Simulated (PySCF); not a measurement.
# CH4 (methane): levels of theory compared

Wanted: a comparison of 6 runs (HF/3-21G, PBE/def2-TZVPP, r2SCAN/def2-TZVPP, revPBE/def2-TZVPP, SCS-MP2/def2-TZVPP, CCSD(T)/def2-TZVPP) of CH4 (methane). Input form: a Python script.

Program for the calculation: PySCF 2.14.0.

4 further runs of the same task are left out: 4 set aside as unsound or not needed.

**What is known from experiment.**

For the antisymmetric C–H stretch $\nu_3$ of CH$_4$, operando infrared (DRIFTS) spectra give $3016\ \mathrm{cm^{-1}}$ at 503 K for product gas over a Ni–Ga/SiO$_2$ catalyst [1]. The methane band followed over Pd/CeO$_2$ at 473 K in an electric field is at $3016.6\ \mathrm{cm^{-1}}$ [2]. Raman spectra of a natural gas mixture enclosed in fluorite, at room temperature, put $\nu_3$ at $3013\ \mathrm{cm^{-1}}$, as a weak, broad peak [3]; that breadth may account for the difference. The same spectra show the symmetric stretch $\nu_1$ at $2911\ \mathrm{cm^{-1}}$ and the overtone $2\nu_2$ at $3064\ \mathrm{cm^{-1}}$ [3]. This $\nu_1$ is a few wavenumbers below the usual value for dilute methane.

Anharmonicity decides the comparison for the stretches: it lowers them by roughly 4 % from their harmonic values, far more than the spread in $\nu_3$.

The bend $\nu_2$ appears near $1535\ \mathrm{cm^{-1}}$ in coherent Raman spectra at room temperature and atmospheric pressure. This is the centre of an unresolved Q branch, which moves by about $5\ \mathrm{cm^{-1}}$ either way with probe delay [6], so it tests a calculated bend only to within several wavenumbers.

The rotational constants come from high-resolution infrared spectra of deuterated species and need the matching isotopic masses. In the ground vibrational state, $B_0$ is $3.880\ \mathrm{cm^{-1}}$ for CH$_3$D and $3.278 \pm 0.001\ \mathrm{cm^{-1}}$ for CD$_3$H [4]. For CH$_2$D$_2$, $A_0$, $B_0$ and $C_0$ are 4.303, 3.504 and $3.049\ \mathrm{cm^{-1}}$ [5]. The upper state of its C-type band, tentatively assigned as $\nu_3+\nu_6$, has $A$, $B$ and $C$ of 4.255, 3.590 and $3.151\ \mathrm{cm^{-1}}$ [5]; these do not describe the ground-state structure.

At the carbon K-edge, X-ray absorption of neutral CH$_4$ is strongest at 288.0 eV, assigned to C1s→3p. A weak feature at 287.0 eV is assigned to C1s→3s, made visible by vibronic coupling, and C1s→3d absorption begins at 288.7 eV, where the higher $n$p structure ends [7]. A dipole calculation at the fixed tetrahedral geometry gives the 3s line no intensity, so only its energy can be compared, and the measured peak includes vibrational excitation on top of the electronic transition.

Sources

[1] "Structure and Role of a Ga-Promoter in Ni-Based Catalysts for the Selective Hydrogenation of CO2 to Methanol" (2024, doi:10.1021/jacsau.3c00677)
[2] "Surface Protonics Promotes Catalysis" (2016, doi:10.1038/srep38007)
[3] "Phase transitions in natural C-O-H-N-S fluid inclusions - implications for gas mixtures and the behavior of solid H2S at low temperatures" (2021, doi:10.1038/s41467-021-27269-6)
[4] "Some Vibrational-Rotational Bands of Deuterated Methanes" (1959, doi:10.6028/jres.063A.007)
[5] "Analysis of Two Infrared Bands of CH2D2" (1963, doi:10.6028/jres.067A.004)
[6] "The ro-vibrational $\nu_2$ mode spectrum of methane investigated by ultrabroadband coherent Raman spectroscopy" (2023, arXiv:2307.12740)
[7] "Few-femtosecond electronic and structural rearrangements of CH$_4^+$ driven by the Jahn-Teller effect" (2023, arXiv:2311.14013)

The runs below aren't set against these values.

**1. The structure to begin with**

CH4: 5 atoms, total charge 0, spin state singlet. As SMILES, `C`. The C1–H4 distance was set to 1.634 Å, away from the relaxed value. At this shape a bond of the SMILES string is far longer than usual.

Bond lengths: C1–H2 1.090 Å, C1–H3 1.090 Å, C1–H5 1.090 Å. Angles: H2–C1–H3 109.5°, H2–C1–H5 109.5°, H3–C1–H5 109.5°. A long bond or contact: C1–H4 1.634 Å.

**2. A single-point energy at HF/3-21G (run 1)**

job.py reads:

```python
from pyscf import gto, scf

mol = gto.Mole()
mol.atom = '''
C     -0.059848     0.449735     0.301640
H      0.099152     0.206535     1.351840
H     -1.066548     0.844935     0.168740
H      0.119700    -0.899500    -0.603300
H      0.668252     1.197135    -0.012260
'''
mol.verbose = 3
mol.max_memory = 1860
mol.basis = '3-21g'
mol.build()

hf = scf.RHF(mol)
hf.conv_tol = 1e-10
hf.kernel()
if not hf.converged:
    hf = hf.newton().run(hf.mo_coeff, hf.mo_occ)

e_tot = hf.e_tot
print('E = %.10f Eh' % e_tot)
```

Launch:

```sh
$ OMP_NUM_THREADS=1 python job.py
```

Output:

```text
converged SCF energy = -39.8917752061083
E = -39.8917752061 Eh
```

Wall time 0.48 s (1 thread of Arm Neoverse V2, shared host); peak memory 0.099 GiB.

**3. A single-point energy at PBE/def2-TZVPP (run 2)**

input.xyz reads:

```xyz
5
CH4
C     -0.059848     0.449735     0.301640
H      0.099152     0.206535     1.351840
H     -1.066548     0.844935     0.168740
H      0.119700    -0.899500    -0.603300
H      0.668252     1.197135    -0.012260
```

input.py reads:

```python
from pyscf import gto, dft

mol = gto.M(
    atom='input.xyz',
    charge=0,
    max_memory=1860,
    verbose=4,
    basis='def2-tzvpp',
)

mf = dft.RKS(mol)
mf.xc = 'pbe'
mf.grids.level = 5
mf.conv_tol = 1e-10
mf.kernel()
if not mf.converged:
    mf = mf.newton().run(mf.mo_coeff, mf.mo_occ)

e_tot = mf.e_tot
print('E = %.10f Eh' % e_tot)
```

Launch:

```sh
$ OMP_NUM_THREADS=1 python input.py
```

Output:

```text
PySCF version 2.14.0

[INPUT] num. atoms = 5
[INPUT] num. electrons = 10
[INPUT] charge = 0
[INPUT] spin (= nelec alpha-beta = 2S) = 0
[INPUT] symmetry False subgroup None
[INPUT] Mole.unit = angstrom
[INPUT] Symbol           X                Y                Z      unit          X                Y                Z       unit  Magmom
[INPUT]  1 C     -0.059848000000   0.449735000000   0.301640000000 AA   -0.113096329103   0.849875978631   0.570016988214 Bohr   0.0
[INPUT]  2 H      0.099152000000   0.206535000000   1.351840000000 AA    0.187370124703   0.390294585137   2.554607364232 Bohr   0.0
[INPUT]  3 H     -1.066548000000   0.844935000000   0.168740000000 AA   -2.015483618703   1.596695743059   0.318872386259 Bohr   0.0
[INPUT]  4 H      0.119700000000  -0.899500000000  -0.603300000000 AA    0.226200217110  -1.699808649046  -1.140071770950 Bohr   0.0
[INPUT]  5 H      0.668252000000   1.197135000000  -0.012260000000 AA    1.262813262193   2.262257284131  -0.023168042287 Bohr   0.0

nuclear repulsion = 12.283066569508
number of shells = 35
number of NR pGTOs = 110
number of NR cGTOs = 87
basis = def2-tzvpp
ecp = {}

******** <class 'pyscf.dft.rks.RKS'> ********
method = RKS
initial guess = minao
damping factor = 0
level_shift factor = 0
DIIS = <class 'pyscf.scf.diis.CDIIS'>
diis_start_cycle = 1
diis_space = 8
diis_damp = 0
SCF conv_tol = 1e-10
SCF conv_tol_grad = None
SCF max_cycles = 50
direct_scf = True
direct_scf_tol = 1e-13
XC library pyscf.dft.libxc version 7.0.0
    S. Lehtola, C. Steigemann, M. J.T. Oliveira, and M. A.L. Marques.,  SoftwareX 7, 1–5 (2018)
XC functionals = pbe
    J. P. Perdew, K. Burke, and M. Ernzerhof.,  Phys. Rev. Lett. 77, 3865 (1996)
    J. P. Perdew, K. Burke, and M. Ernzerhof.,  Phys. Rev. Lett. 78, 1396 (1997)
    J. P. Perdew, K. Burke, and M. Ernzerhof.,  Phys. Rev. Lett. 77, 3865 (1996)
    J. P. Perdew, K. Burke, and M. Ernzerhof.,  Phys. Rev. Lett. 78, 1396 (1997)
radial grids:
    Treutler-Ahlrichs [JCP 102, 346 (1995); DOI:10.1063/1.469408] (M4) radial grids

becke partition: Becke, JCP 88, 2547 (1988); DOI:10.1063/1.454033
pruning grids: <function nwchem_prune>
grids dens level: 5
symmetrized grids: False
atomic radii adjust function: <function treutler_atomic_radii_adjust>
small_rho_cutoff = 0
Set gradient conv threshold to 1e-05
Initial guess from minao.
tot grids = 137144
init E= -40.113417867404
  HOMO = -0.327598292549681  LUMO = -0.073496977057566  gap/eV = 6.91445
cycle= 1 E= -40.3526349865795  delta_E= -0.239  |g|= 0.36  |ddm|= 1.26
  HOMO = -0.26051305116707  LUMO = 0.000212423820681096  gap/eV = 7.09470
cycle= 2 E= -40.2348454179002  delta_E= 0.118  |g|= 0.677  |ddm|= 0.669
  HOMO = -0.285875496346929  LUMO = -0.0411427726410025  gap/eV = 6.65952
cycle= 3 E= -40.3921050850951  delta_E= -0.157  |g|= 0.0267  |ddm|= 0.481
  HOMO = -0.289283042830323  LUMO = -0.0448622023828662  gap/eV = 6.65103
cycle= 4 E= -40.3923938295339  delta_E= -0.000289  |g|= 0.00866  |ddm|= 0.0347
  HOMO = -0.287551641634295  LUMO = -0.0435745746279679  gap/eV = 6.63895
cycle= 5 E= -40.3924361694936  delta_E= -4.23e-05  |g|= 0.00149  |ddm|= 0.0109
  HOMO = -0.287813935585607  LUMO = -0.0437952319459782  gap/eV = 6.64009
cycle= 6 E= -40.392437069339  delta_E= -9e-07  |g|= 0.000354  |ddm|= 0.00135
  HOMO = -0.287781064826369  LUMO = -0.0437722991685945  gap/eV = 6.63982
cycle= 7 E= -40.3924371045398  delta_E= -3.52e-08  |g|= 1.56e-05  |ddm|= 0.000254
  HOMO = -0.287780628698254  LUMO = -0.0437720561160191  gap/eV = 6.63981
cycle= 8 E= -40.3924371046047  delta_E= -6.5e-11  |g|= 2e-06  |ddm|= 1.55e-05
  HOMO = -0.287779928679424  LUMO = -0.0437714824331223  gap/eV = 6.63981
Extra cycle  E= -40.3924371046017  delta_E= 3.08e-12  |g|= 3.75e-06  |ddm|= 4.13e-06
converged SCF energy = -40.3924371046017
E = -40.3924371046 Eh
```

It took 5.7 s on 1 thread of Arm Neoverse V2, shared host; peak memory 0.4 GiB.

**4. The energy at r2SCAN/def2-TZVPP (run 3)**

run.py reads:

```python
from pyscf import gto, dft

mol = gto.M(
    atom=[
    ('C', (-0.059848, 0.449735, 0.301640)),
    ('H', (0.099152, 0.206535, 1.351840)),
    ('H', (-1.066548, 0.844935, 0.168740)),
    ('H', (0.119700, -0.899500, -0.603300)),
    ('H', (0.668252, 1.197135, -0.012260)),
],
    max_memory=1860,
    charge=0,
    verbose=3,
    basis='def2-tzvpp',
)

mf = dft.RKS(mol)
mf.xc = 'r2scan'
mf.grids.level = 5
mf.conv_tol = 1e-10
mf.kernel()
if not mf.converged:
    mf = mf.newton().run(mf.mo_coeff, mf.mo_occ)

energy = mf.e_tot
print('E(%s) = %.9f' % ('R2SCAN', energy))
```

Launch:

```sh
$ OMP_NUM_THREADS=1 python run.py
```

Output:

```text
converged SCF energy = -40.4243956201845
E(R2SCAN) = -40.424395620
```

Wall time 13 s (1 thread of Arm Neoverse V2, shared host); peak memory 0.45 GiB.

Runs 4 to 5 aren't shown in full; the table further down has their settings and results.

**5. A single-point energy at CCSD(T)/def2-TZVPP (run 6)**

job.py reads:

```python
from pyscf import gto, scf, cc

molecule = gto.M(
    atom='''
C     -0.059848     0.449735     0.301640
H      0.099152     0.206535     1.351840
H     -1.066548     0.844935     0.168740
H      0.119700    -0.899500    -0.603300
H      0.668252     1.197135    -0.012260
''',
    basis='def2-tzvpp',
    verbose=4,
    max_memory=1860,
    charge=0,
)

myscf = scf.RHF(molecule)
myscf.conv_tol = 1e-10
myscf.kernel()
if not myscf.converged:
    myscf = myscf.newton().run(myscf.mo_coeff, myscf.mo_occ)

mycc = cc.CCSD(myscf, frozen=1)
mycc.kernel()
e_t = mycc.ccsd_t()
energy = mycc.e_tot + e_t
print(f'total energy: {energy:.8f} hartree')
```

Launch:

```sh
$ OMP_NUM_THREADS=1 python job.py
```

Output:

```text
PySCF version 2.14.0

[INPUT] num. atoms = 5
[INPUT] num. electrons = 10
[INPUT] charge = 0
[INPUT] spin (= nelec alpha-beta = 2S) = 0
[INPUT] symmetry False subgroup None
[INPUT] Mole.unit = angstrom
[INPUT] Symbol           X                Y                Z      unit          X                Y                Z       unit  Magmom
[INPUT]  1 C     -0.059848000000   0.449735000000   0.301640000000 AA   -0.113096329103   0.849875978631   0.570016988214 Bohr   0.0
[INPUT]  2 H      0.099152000000   0.206535000000   1.351840000000 AA    0.187370124703   0.390294585137   2.554607364232 Bohr   0.0
[INPUT]  3 H     -1.066548000000   0.844935000000   0.168740000000 AA   -2.015483618703   1.596695743059   0.318872386259 Bohr   0.0
[INPUT]  4 H      0.119700000000  -0.899500000000  -0.603300000000 AA    0.226200217110  -1.699808649046  -1.140071770950 Bohr   0.0
[INPUT]  5 H      0.668252000000   1.197135000000  -0.012260000000 AA    1.262813262193   2.262257284131  -0.023168042287 Bohr   0.0

nuclear repulsion = 12.283066569508
number of shells = 35
number of NR pGTOs = 110
number of NR cGTOs = 87
basis = def2-tzvpp
ecp = {}

******** <class 'pyscf.scf.hf.RHF'> ********
method = RHF
initial guess = minao
damping factor = 0
level_shift factor = 0
DIIS = <class 'pyscf.scf.diis.CDIIS'>
diis_start_cycle = 1
diis_space = 8
diis_damp = 0
SCF conv_tol = 1e-10
SCF conv_tol_grad = None
SCF max_cycles = 50
direct_scf = True
direct_scf_tol = 1e-13
Set gradient conv threshold to 1e-05
[... 1 set-up line as earlier in the session ...]
init E= -39.7496482379449
  HOMO = -0.340837962287026  LUMO = 0.0321032067366644  gap/eV = 10.14825
cycle= 1 E= -40.1177405876729  delta_E= -0.368  |g|= 0.169  |ddm|= 1.16
  HOMO = -0.448457288898449  LUMO = 0.0984084101984486  gap/eV = 14.88097
cycle= 2 E= -40.1281988625875  delta_E= -0.0105  |g|= 0.0516  |ddm|= 0.137
  HOMO = -0.43107938466655  LUMO = 0.11304299494655  gap/eV = 14.80632
cycle= 3 E= -40.1292774202961  delta_E= -0.00108  |g|= 0.023  |ddm|= 0.057
  HOMO = -0.43389011929105  LUMO = 0.112436972371789  gap/eV = 14.86632
cycle= 4 E= -40.1294444274401  delta_E= -0.000167  |g|= 0.0029  |ddm|= 0.0152
  HOMO = -0.43356226848249  LUMO = 0.112660463352093  gap/eV = 14.86348
cycle= 5 E= -40.1294517993096  delta_E= -7.37e-06  |g|= 0.000557  |ddm|= 0.00542
  HOMO = -0.433440671571756  LUMO = 0.112674055718752  gap/eV = 14.86054
cycle= 6 E= -40.1294520972365  delta_E= -2.98e-07  |g|= 6.8e-05  |ddm|= 0.00145
  HOMO = -0.433422354450485  LUMO = 0.112672338527307  gap/eV = 14.85999
cycle= 7 E= -40.1294521002708  delta_E= -3.03e-09  |g|= 8.15e-06  |ddm|= 0.000164
  HOMO = -0.433422978896267  LUMO = 0.112671445881116  gap/eV = 14.85999
cycle= 8 E= -40.1294521003126  delta_E= -4.18e-11  |g|= 1.9e-06  |ddm|= 2.32e-05
  HOMO = -0.433422429181526  LUMO = 0.112671645834705  gap/eV = 14.85998
Extra cycle  E= -40.1294521003146  delta_E= -1.98e-12  |g|= 6.13e-07  |ddm|= 4.18e-06
converged SCF energy = -40.1294521003146

******** <class 'pyscf.cc.ccsd.CCSD'> ********
CC2 = 0
CCSD nocc = 4, nmo = 86
frozen orbitals 1
max_cycle = 50
direct = 0
conv_tol = 1e-07
conv_tol_normt = 1e-05
diis_space = 6
diis_start_cycle = 0
diis_start_energy_diff = 1e+09
Init t2, MP2 energy = -40.3312022381648  E_corr(MP2) -0.201750137850183
Init E_corr(CCSD) = -0.201750137850371
cycle = 1  E_corr(CCSD) = -0.216787516545156  dE = -0.0150373787  norm(t1,t2) = 0.0456654
cycle = 2  E_corr(CCSD) = -0.223235420536288  dE = -0.00644790399  norm(t1,t2) = 0.017994
cycle = 3  E_corr(CCSD) = -0.22591973819572  dE = -0.00268431766  norm(t1,t2) = 0.00892208
cycle = 4  E_corr(CCSD) = -0.226504788884573  dE = -0.000585050689  norm(t1,t2) = 0.00207364
cycle = 5  E_corr(CCSD) = -0.226398881305919  dE = 0.000105907579  norm(t1,t2) = 0.000581154
cycle = 6  E_corr(CCSD) = -0.226394027482094  dE = 4.85382383e-06  norm(t1,t2) = 0.000101971
cycle = 7  E_corr(CCSD) = -0.226398543097059  dE = -4.51561496e-06  norm(t1,t2) = 2.72171e-05
cycle = 8  E_corr(CCSD) = -0.226398149570578  dE = 3.93526481e-07  norm(t1,t2) = 6.68488e-06
cycle = 9  E_corr(CCSD) = -0.226398191510215  dE = -4.19396377e-08  norm(t1,t2) = 2.30326e-06
CCSD converged
E(CCSD) = -40.35585029182483  E_corr = -0.2263981915102152
CCSD(T) correction = -0.00770076672174436
total energy: -40.36355106 hartree
```

It took 8.7 s on 1 thread of Arm Neoverse V2, shared host; peak memory 0.39 GiB.

**6. The series**

```tsv
run	level	integration grid	frozen core orbitals	energy (Eh)	dipole moment (D) of the reference	HOMO energy (eV)	LUMO energy (eV)	wall time
1	HF/3-21G	–	–	-39.891775	0.66	-11.67	4.74	0.48 s
2	PBE/def2-TZVPP	5	–	-40.392437	0.50	-7.83	-1.19	5.7 s
3	r2SCAN/def2-TZVPP	5	–	-40.424396	0.54	-8.09	-0.89	13 s
4	revPBE/def2-TZVPP	5	–	-40.447789	0.53	-7.80	-1.15	5.7 s
5	SCS-MP2/def2-TZVPP	–	1	-40.341033	0.76	-11.79	3.07	1.2 s
6	CCSD(T)/def2-TZVPP	–	1	-40.363551	0.76	-11.79	3.07	8.7 s
```

**7. Results**

| quantity | value |
| --- | --- |
| run 6: total energy | -40.36355 Eh |
| run 6: dipole moment (Hartree–Fock density) | 0.76 D |
| run 6: HOMO energy (Hartree–Fock orbitals) | -11.79 eV |
| run 6: LUMO energy (Hartree–Fock orbitals) | 3.07 eV |
| run 6: HOMO–LUMO gap (Hartree–Fock orbitals) | 14.86 eV |
| run 6: correlation energy (1 core orbital frozen) | -234.1 mEh |
| run 6: (T) correction | -7.70 mEh |
| run 6: T1 diagnostic | 0.014 |

In words: Over runs 1, 2, 3, 4 the dipole moment (its size) runs from 0.50 D (PBE/def2-TZVPP) to 0.66 D (HF/3-21G). The two ends differ in method and basis. Over runs 1, 2, 3, 4 the HOMO–LUMO gap runs from 6.64 eV (PBE/def2-TZVPP) to 16.41 eV (HF/3-21G). Totals of different functionals can't be ranked against each other. All runs together took 34 s, the longest 13 s.
